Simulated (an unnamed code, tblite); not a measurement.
## How well does each level of theory give the lattice parameter a of zinc-blende CuI?

Reference value: 6.053 ± 0.003 Å (measured, temperature not stated, no zero-point or thermal correction, our sources range from 6.044 to 6.054; as tabulated in arXiv:2305.18931).

Q: What do IPEA1-xTB, PBE, PBE-D3(BJ), r²SCAN, Hartree–Fock give, and how far is each from the reference?

A: 
```json
[
 {"level (code)": "IPEA1-xTB (tblite)", "value (Å)": "6.262", "difference (%)": "+3.45"},
 {"level (code)": "PBE (unnamed code)", "value (Å)": "6.079", "difference (%)": "+0.43"},
 {"level (code)": "PBE-D3(BJ) (unnamed code)", "value (Å)": "5.971", "difference (%)": "-1.35"},
 {"level (code)": "r²SCAN (unnamed code)", "value (Å)": "6.023", "difference (%)": "-0.50"},
 {"level (code)": "Hartree–Fock (unnamed code)", "value (Å)": "6.638", "difference (%)": "+9.66"}
]
```

Leaving aside IPEA1-xTB (doubt noted below): The reference's temperature isn't stated, so close values are not ranked against it. Off by more than 1.25 %, or 1.75 % on the side where a correction would as a rule narrow the miss (bounds picked here): Hartree–Fock (+9.66 %).

The measured value isn't corrected to a static lattice, so vibrations enter the comparison. A static lattice is as a rule a little smaller than the measured one.  IPEA1-xTB: this parameter set was refitted to ionisation energies, not structures. IPEA1-xTB: the run uses a supercell at the zone centre in place of a k mesh. Hartree–Fock: the lattice parameter is almost a tenth larger than the measured one. The level leaves out electron correlation, and dispersion with it. Cutoffs and k meshes differ between the levels. The unnamed code's density-functional and Hartree–Fock values are scalar-relativistic unless marked +SOC, with PAW data made under PBE.

Differences are worked out from the printed values.

The unnamed code is an electronic-structure program.
